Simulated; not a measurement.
## Property card for Ga$_{2}$O$_{3}$

Ga2O3:
```
Ga2O3
1.0
    6.13802     1.52373     0.00000
   -6.13802     1.52373     0.00000
   -1.37788     0.00000     5.64464
Ga O
4 6
Direct
  0.90951   0.09049   0.70469
  0.09049   0.90951   0.29531
  0.65876   0.34124   0.81446
  0.34124   0.65876   0.18554
  0.82677   0.17323   0.93725
  0.17323   0.82677   0.06275
  0.83474   0.16526   0.39046
  0.16526   0.83474   0.60954
  0.49626   0.50374   0.75594
  0.50374   0.49626   0.24406
```

Space group C2/m (No. 12); conventional cell a = 12.276 Å, b = 3.047 Å, c = 5.810 Å, α = 90.00°, β = 103.72°, γ = 90.00°.

Method: the unnamed program at the PBEsol level (PAW). Geometry: relaxed at this level of theory. Other levels are named where they apply.

### Cell and energy

```
Property                                                       Value
-----------------------------------------------------  -------------
Volume per atom                                             10.56 Å³
Density                                                   5.90 g/cm³
Formation energy from the elements (no fitted shifts)  -1.89 eV/atom
```

### Electronic structure

```
Quantity                                                                                                                                               Result
------------------------------------------------  -----------------------------------------------------------------------------------------------------------
Band gap                                                                                                                2.22 eV (smallest direct gap 2.24 eV)
Valence-band maximum                              on the M2–D line, 20 % of the way from M2 (k = 0.448, 0.453, -0.500 in fractions of the reciprocal vectors)
Conduction-band minimum                                                                                                                                  at Γ
Electron effective mass                                                                                                0.22, 0.23, 0.24 mₑ (principal values)
Electron effective mass with spin–orbit coupling                                                                       0.22, 0.23, 0.24 mₑ (principal values)
Hole effective mass                                                                                                       3.1, 3.4, 4.4 mₑ (principal values)
Hole effective mass with spin–orbit coupling                                                                              3.1, 3.4, 4.4 mₑ (principal values)
HSE06 gap on the PBEsol cell                                                                                                                          4.12 eV
Gap with spin–orbit coupling                                                                                                                          2.22 eV
```

### Mechanics

```
Quantity                                                                                                                                                                                      Value
--------------------------------------------  -----------------------------------------------------------------------------------------------------------------------------------------------------
Bulk modulus (Birch–Murnaghan fit)                                                                                                                                                          162 GPa
Pressure derivative B′                                                                                                                                                                          2.0
Elastic constants (relaxed ions, GPa)         C11 = 223, C22 = 332, C33 = 328, C12 = 117, C13 = 130, C23 = 80.2, C44 = 51.8, C55 = 65.9, C66 = 91.7, C15 = -17.4, C25 = 11.7, C35 = 7.7, C46 = 18.4
Mechanical stability                                                                                                                                         stable (all eigenvalues of C positive)
Hill bulk and shear moduli                                                                                                                                                         170 and 72.8 GPa
Young's modulus                                                                                                                                                                             191 GPa
Poisson's ratio                                                                                                                                                                                0.31
Debye temperature from the elastic constants                                                                                                                                                  534 K
```

### Dielectric response

```
Property                                                                 Result
----------------------------------------  -------------------------------------
Electronic dielectric constant ε∞ (DFPT)        4.11 (xx), 4.21 (yy), 4.22 (zz)
Born charges (a third of the trace)       Ga +2.90 to +3.27, O -2.17 to -1.98 e
```

Measured values beside these (the calculation is for a static lattice, so differences also hold thermal and zero-point effects unless the basis says static lattice):

| quantity | measured | PBEsol | basis and source |
|---|---|---|---|
| gap (eV) | 4.85 | 2.22 (2.22 with spin–orbit coupling); HSE06 4.12 | ARPES, indirect, as cited; room temperature; as given in Kelsey A. Mengle, Guangsha Shi, Dylan Bayerl et al., Applied Physics Letters (2016), arXiv:1902.02681 |

Symmetry was held in the PBEsol relaxation. The references are the lowest solids computed at this level, not always the standard phases (solids in place of the gases). Scalar-relativistic: spin–orbit coupling is off unless named, which matters more the heavier the elements.

Potentials: the later of the program's two PAW sets.
